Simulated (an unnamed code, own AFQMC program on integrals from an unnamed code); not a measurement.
# BSiH₂ (doublet): AFQMC on the coupled-cluster ladder at scale of all distances = 0.895, cc-pVDZ

How near does AFQMC come to the top of the ladder for BSiH₂ (doublet)?

Method: cc-pVDZ, frozen cores; program: unnamed code, Gaussian basis, and an in-house AFQMC program on its integrals; all values are calculated.

The runs, in order: PBE (unrestricted); r2SCAN (unrestricted); PBE0 (unrestricted); B3LYP (unrestricted); wB97M-V (unrestricted); B2PLYP (unrestricted); CCSD(T) on UHF; CCSDT(Q) on UHF; Phaseless AFQMC, CISD trial on UHF; CCSD(T) on ROHF; CCSDT(Q) on ROHF; Phaseless AFQMC, CISD trial on ROHF.

4 further runs of the same task are left out: 4 that didn't finish.

## (1) The system

The geometry derives from a PBE0/def2-TZVP stationary point (not a proven minimum). All distances are scaled together.

4 atoms, charge 0, spin multiplicity 2.

Atoms are counted from 1 here; the program's logs count them from 0.

Bond lengths: Si1–B2 1.749 Å, Si1–H3 1.343 Å, Si1–H4 1.343 Å. Angles: B2–Si1–H3 102.8°, B2–Si1–H4 102.8°, H3–Si1–H4 107.0°.

## (2) PBE (unrestricted)

Contents of in.yaml:

```yaml
crystal:
  periodic: [false, false, false]
  atoms:
    - {symbol: Si, position_ang: [-0.076076, 0.000000, 0.442388]}
    - {symbol: B, position_ang: [0.079183, -0.000001, -1.299411]}
    - {symbol: H, position_ang: [0.635248, -1.080120, 0.805237]}
    - {symbol: H, position_ang: [0.635248, 1.080121, 0.805235]}
basis:
  gaussian: {orbitals: cc-pVDZ}
magnetization: {spin_polarized: true, initial_magnetization: 1}
hamiltonian: {xc: {name: PBE}}
output: {orbitals: {seedname: orbitals}}
```

Command:

```sh
$ dft run in.yaml --threads 1 --pin off --events-out ev --progress --plain --max-ram 1382MiB
```

The log of the run:

```text
Functional definition: PBE
  name "PBE"
  cite "Perdew, Burke & Ernzerhof, Phys. Rev. Lett. 77, 3865 (1996) doi:10.1103/PhysRevLett.77.3865"
  parent pbe
  parameter kappa = 0.804
  parameter beta = 0.06672455060314922
  exchange = pbe_x(kappa = kappa, mu = beta*pi^2/3)
  correlation = pbe_c(beta = beta)
508 factors; their error is unknown
mean field evaluation 1: about -8573.4161 eV, gradient 1.2e1 eV
mean field evaluation 2: about -8573.5896 eV, gradient 1.2e1 eV
mean field evaluation 4: about -8574.8531 eV, gradient 1.5e0 eV
mean field evaluation 8: about -8574.8751 eV, gradient 3.5e-2 eV
mean field evaluation 16: about -8574.8567 eV, gradient 1.3e-4 eV
mean field evaluation 32: about -8573.5703 eV, gradient 1.3e-1 eV
mean field -8574.85670913 eV, -315.1201718138 hartree, gradient 1.0e-5 eV, S^2 0.756654; 7 other end points of the search recorded, 0 dependent functions left out
reference -8574.85673870 eV, -315.1201729004 hartree; 11, 10 occupied and 31, 32 virtual orbitals, 508 factors
Total energy: -8574.85673870 eV, -315.1201729004 hartree
```

It took 2 s on 1 thread of Arm Neoverse V2, shared host.

From the report: ⟨S²⟩ of the determinant 0.757 (pure doublet: 0.75).

## (3) r2SCAN (unrestricted)

Edit in.yaml of step 2 so:

```diff
@@ -10,3 +10,2 @@
 magnetization: {spin_polarized: true, initial_magnetization: 1}
-hamiltonian: {xc: {name: PBE}}
-output: {orbitals: {seedname: orbitals}}
+hamiltonian: {xc: {name: r2SCAN}}
```

The command is unchanged.

The log of the run:

```text
Functional definition: r2SCAN
  name "r2SCAN"
  cite "Furness, Kaplan, Ning, Perdew & Sun, J. Phys. Chem. Lett. 11, 8208 (2020) doi:10.1021/acs.jpclett.0c02405"
  cite "Furness, Kaplan, Ning, Perdew & Sun, J. Phys. Chem. Lett. 11, 9248 (2020) doi:10.1021/acs.jpclett.0c03077"
  parent r2scan
  parameter k0 = 0.174
  parameter k1 = 0.065
  parameter a1 = 4.9479
  exchange = r2scan_x(k0 = k0, k1 = k1, a1 = a1)
  correlation = r2scan_c
508 factors; their error is unknown
mean field evaluation 1: about -8577.9208 eV, gradient 1.1e1 eV
mean field evaluation 2: about -8578.4550 eV, gradient 7.8e0 eV
mean field evaluation 4: about -8578.9788 eV, gradient 1.4e0 eV
mean field evaluation 8: about -8578.9996 eV, gradient 9.1e-2 eV
mean field evaluation 16: about -8578.9828 eV, gradient 1.2e-3 eV
mean field evaluation 32: about -8578.7626 eV, gradient 1.7e0 eV
mean field -8578.98284927 eV, -315.2718046672 hartree, gradient 1.9e-5 eV, S^2 0.783632; 3 other end points of the search recorded, 0 dependent functions left out
reference -8578.98285882 eV, -315.2718050183 hartree; 11, 10 occupied and 31, 32 virtual orbitals, 508 factors
Total energy: -8578.98285882 eV, -315.2718050183 hartree
```

It took 3 s on 1 thread of Arm Neoverse V2, shared host.

From the report: ⟨S²⟩ of the determinant 0.784 (pure doublet: 0.75).

## (4) PBE0 (unrestricted)

Edit in.yaml of step 3 so:

```diff
@@ -10,2 +10,3 @@
 magnetization: {spin_polarized: true, initial_magnetization: 1}
-hamiltonian: {xc: {name: r2SCAN}}
+hamiltonian: {xc: {name: PBE0}}
+output: {orbitals: {seedname: orbitals}}
```

The command is unchanged.

The log of the run (excerpt; [...] marks lines left out):

```text
Functional definition: PBE0
  name "PBE0"
  cite "Adamo & Barone, J. Chem. Phys. 110, 6158 (1999) doi:10.1063/1.478522"
  cite "Perdew, Burke & Ernzerhof, Phys. Rev. Lett. 77, 3865 (1996) doi:10.1103/PhysRevLett.77.3865"
  parent pbe
[...]
402 factors; integrals over basis functions are off by at most 8.5e-4 eV
[...]
mean field -8575.76524215 eV, -315.1535597864 hartree, gradient 2.6e-5 eV, S^2 0.763861; 3 other end points of the search recorded, 0 dependent functions left out
reference -8575.76526437 eV, -315.1535606033 hartree; 11, 10 occupied and 31, 32 virtual orbitals, 402 factors
Total energy: -8575.76526437 eV, -315.1535606033 hartree
```

It took 1.6 s on 1 thread of Arm Neoverse V2, shared host.

From the report: ⟨S²⟩ of the determinant 0.764 (pure doublet: 0.75).

## (5) B3LYP (unrestricted)

Edit in.yaml of step 4 so:

```diff
@@ -10,3 +10,2 @@
 magnetization: {spin_polarized: true, initial_magnetization: 1}
-hamiltonian: {xc: {name: PBE0}}
-output: {orbitals: {seedname: orbitals}}
+hamiltonian: {xc: {name: B3LYP}}
```

Launched as before.

The log of the run (excerpt; [...] marks lines left out):

```text
Functional definition: B3LYP
  name "B3LYP"
  cite "Stephens, Devlin, Chabalowski & Frisch, J. Phys. Chem. 98, 11623 (1994) doi:10.1021/j100096a001"
  cite "Becke, Phys. Rev. A 38, 3098 (1988) doi:10.1103/PhysRevA.38.3098"
  cite "Lee, Yang & Parr, Phys. Rev. B 37, 785 (1988) doi:10.1103/PhysRevB.37.785"
  cite "Vosko, Wilk & Nusair, Can. J. Phys. 58, 1200 (1980) doi:10.1139/p80-159"
[...]
402 factors; integrals over basis functions are off by at most 8.5e-4 eV
[...]
mean field -8580.85683171 eV, -315.3406722516 hartree, gradient 4.3e-5 eV, S^2 0.754904; 3 other end points of the search recorded, 0 dependent functions left out
reference -8580.85703163 eV, -315.3406795987 hartree; 11, 10 occupied and 31, 32 virtual orbitals, 402 factors
Total energy: -8580.85703163 eV, -315.3406795987 hartree
```

Wall time 1.4 s (1 thread of Arm Neoverse V2, shared host).

From the report: ⟨S²⟩ of the determinant 0.755 (pure doublet: 0.75).

## (6) wB97M-V (unrestricted)

Edit in.yaml of step 5 so:

```diff
@@ -10,2 +10,3 @@
 magnetization: {spin_polarized: true, initial_magnetization: 1}
-hamiltonian: {xc: {name: B3LYP}}
+hamiltonian: {xc: {name: wB97M-V}}
+output: {orbitals: {seedname: orbitals}}
```

Same command.

The log of the run (excerpt; [...] marks lines left out):

```text
Functional definition: wB97M-V
  name "wB97M-V"
  cite "Mardirossian & Head-Gordon, J. Chem. Phys. 144, 214110 (2016) doi:10.1063/1.4952647"
  cite "Becke, J. Chem. Phys. 107, 8554 (1997) doi:10.1063/1.475007"
  cite "Vydrov & Van Voorhis, J. Chem. Phys. 133, 244103 (2010) doi:10.1063/1.3521275"
  # Of w^i u^j: cxij and so on, Table III.
[...]
  gx(w, u) = 1 - cx + cx01*u + cx10*w
  gss(w, u) = css00 + css04*u^4 + css10*w + css20*w^2 + css43*w^4*u^3
  gos(w, u) = cos00 + cos10*w + (cos20 + cos21*u)*w^2 + (cos60 + cos61*u)*w^6
[...]
      + integral(e_c_pw_mod_opposite_spin*gos(b97_w_opposite, b97_u_opposite)) + vv10(b, c)
402 factors; integrals over basis functions are off by at most 8.5e-4 eV
149 factors; integrals over basis functions are off by at most 2.6e-6 eV
[...]
mean field -8578.96247585 eV, -315.2710559580 hartree, gradient 2.1e-5 eV, S^2 0.762733; 3 other end points of the search recorded, 0 dependent functions left out
reference -8578.96250834 eV, -315.2710571518 hartree; 11, 10 occupied and 31, 32 virtual orbitals, 402 factors
Total energy: -8578.96250834 eV, -315.2710571518 hartree
```

It took 6 s on 1 thread of Arm Neoverse V2, shared host.

From the report: ⟨S²⟩ of the determinant 0.763 (pure doublet: 0.75).

## (7) B2PLYP (unrestricted)

Edit in.yaml of step 6 so:

```diff
@@ -10,3 +10,3 @@
 magnetization: {spin_polarized: true, initial_magnetization: 1}
-hamiltonian: {xc: {name: wB97M-V}}
-output: {orbitals: {seedname: orbitals}}
+hamiltonian: {xc: {name: B2PLYP}}
+correlation: {electrons: outside_noble_gas}
```

Same command.

The log of the run (excerpt; [...] marks lines left out):

```text
Functional definition: B2PLYP
  name "B2PLYP"
  cite "Grimme, J. Chem. Phys. 124, 034108 (2006) doi:10.1063/1.2148954"
  cite "Becke, Phys. Rev. A 38, 3098 (1988) doi:10.1103/PhysRevA.38.3098"
  cite "Lee, Yang & Parr, Phys. Rev. B 37, 785 (1988) doi:10.1103/PhysRevB.37.785"
[...]
402 factors; integrals over basis functions are off by at most 8.5e-4 eV
[...]
mean field -8574.29492624 eV, -315.0995266733 hartree, gradient 2.2e-6 eV, S^2 0.842572; 4 other end points of the search recorded, 0 dependent functions left out
6 core orbitals not correlated: weight in the atoms' cores, before any rotation towards them, 1.000 or more for the frozen orbitals, at most 0.000 for the correlated occupied ones
reference -8574.29505375 eV, -315.0995313594 hartree; 5, 4 occupied and 31, 32 virtual orbitals, 402 factors
second order -5.36385473 eV of doubles, -0.00000000 eV of singles
Total energy: -8575.74329453 eV, -315.1527532264 hartree
```

Wall time 2.5 s (1 thread of Arm Neoverse V2, shared host).

From the report: ⟨S²⟩ of the determinant 0.843 (pure doublet: 0.75).

## (8) CCSD(T) on UHF

Edit in.yaml of step 7 so:

```diff
@@ -10,3 +10,2 @@
 magnetization: {spin_polarized: true, initial_magnetization: 1}
-hamiltonian: {xc: {name: B2PLYP}}
-correlation: {electrons: outside_noble_gas}
+correlation: {method: ccsd_t, electrons: outside_noble_gas, hamiltonian_folder: ham}
```

The command is unchanged.

The log of the run (excerpt; [...] marks lines left out):

```text
Functional definition: HF
  name "HF"
  cite "Fock, Z. Phys. 61, 126 (1930) doi:10.1007/BF01340294"
  parent pbe
[...]
402 factors; integrals over basis functions are off by at most 8.5e-4 eV
[...]
mean field -8560.03065519 eV, -314.5753243812 hartree, gradient 2.1e-6 eV, S^2 1.315945; 18 other end points of the search recorded, 0 dependent functions left out
determinant -8560.03065519 eV, -314.5753243812 hartree, with singles and doubles -8564.83407061 eV, -314.7518466418 hartree
determinant -8559.79300360 eV, -314.5665908460 hartree, with singles and doubles -8564.82447685 eV, -314.7514940777 hartree
determinant -8559.42776155 eV, -314.5531684483 hartree, with singles and doubles -8563.61539613 eV, -314.7070611808 hartree
determinant -8558.75191448 eV, -314.5283315267 hartree, with singles and doubles -8563.46221889 eV, -314.7014320212 hartree
[...]
determinant -8557.84771973 eV, -314.4951029825 hartree, with singles and doubles -8563.40911414 eV, -314.6994804574 hartree
determinant -8557.71998865 eV, -314.4904089519 hartree, with singles and doubles -8562.38348109 eV, -314.6617891381 hartree
determinant -8560.03065519 eV, -314.5753243812 hartree, with singles and doubles -8564.86210049 eV, -314.7528767211 hartree
determinant -8559.79300360 eV, -314.5665908460 hartree, with singles and doubles -8564.85672646 eV, -314.7526792289 hartree
6 core orbitals not correlated: weight in the atoms' cores, before any rotation towards them, 1.000 or more for the frozen orbitals, at most 0.000 for the correlated occupied ones
reference -8559.79300360 eV, -314.5665908460 hartree; 5, 4 occupied and 31, 32 virtual orbitals, 402 factors
second order -3.66594094 eV of doubles, -0.00000000 eV of singles
cycle   1  -5.06372348 eV  change   -6.2e-7 eV  update   2.2e-6
perturbative correction -0.23545700 eV, -0.0086528852 hartree
Total energy: -8565.09218408 eV, -314.7613321368 hartree
```

Wall time 5 s (1 thread of Arm Neoverse V2, shared host).

From the report: ⟨S²⟩ of the determinant 1.154 (pure doublet: 0.75); correlation -5.2992 eV; T1 0.092; largest double amplitude 0.16.

This run also writes the integrals to the folder ham.

## (9) CCSDT(Q) on UHF

Edit in.yaml of step 8 so:

```diff
@@ -10,2 +10,2 @@
 magnetization: {spin_polarized: true, initial_magnetization: 1}
-correlation: {method: ccsd_t, electrons: outside_noble_gas, hamiltonian_folder: ham}
+correlation: {method: ccsdt_q, electrons: outside_noble_gas}
```

The command is unchanged.

The log of the run (excerpt; [...] marks lines left out):

```text
Functional definition: HF
  name "HF"
  cite "Fock, Z. Phys. 61, 126 (1930) doi:10.1007/BF01340294"
  parent pbe
[...]
808 factors; integrals over basis functions are off by at most 1.7e-7 eV
[...]
mean field -8560.03070032 eV, -314.5753260396 hartree, gradient 2.0e-6 eV, S^2 1.315948; 18 other end points of the search recorded, 0 dependent functions left out
determinant -8560.03070032 eV, -314.5753260396 hartree, with singles and doubles -8564.83410484 eV, -314.7518478996 hartree
determinant -8559.79304688 eV, -314.5665924366 hartree, with singles and doubles -8564.82451299 eV, -314.7514954058 hartree
determinant -8559.42780905 eV, -314.5531701942 hartree, with singles and doubles -8563.61543443 eV, -314.7070625884 hartree
determinant -8558.75195625 eV, -314.5283330617 hartree, with singles and doubles -8563.46225547 eV, -314.7014333653 hartree
[...]
determinant -8557.72003946 eV, -314.4904108193 hartree, with singles and doubles -8562.38351679 eV, -314.6617904499 hartree
determinant -8560.03070032 eV, -314.5753260396 hartree, with singles and doubles -8564.86213572 eV, -314.7528780157 hartree
determinant -8559.79304688 eV, -314.5665924366 hartree, with singles and doubles -8564.85676106 eV, -314.7526805006 hartree
6 core orbitals not correlated: weight in the atoms' cores, before any rotation towards them, 1.000 or more for the frozen orbitals, at most 0.000 for the correlated occupied ones
reference -8559.79304688 eV, -314.5665924366 hartree; 5, 4 occupied and 31, 32 virtual orbitals, 808 factors
second order -3.66595559 eV of doubles, -0.00000000 eV of singles
cycle   1  -4.36501132 eV  change   -7.0e-1 eV  update   1.0e-1
[...]
cycle  26  -5.37303273 eV  change   -3.4e-7 eV  update   4.9e-7
perturbative correction -0.02089982 eV, -0.0007680543 hartree
Total energy: -8565.18697943 eV, -314.7648158018 hartree
```

Run time: 19 s. Hardware: 1 thread of Arm Neoverse V2, shared host; peak memory 0.25 GiB.

From the report: ⟨S²⟩ of the determinant 1.154 (pure doublet: 0.75); correlation -5.3939 eV; T1 0.108; largest double amplitude 0.19.

[end of part 1 of 2]
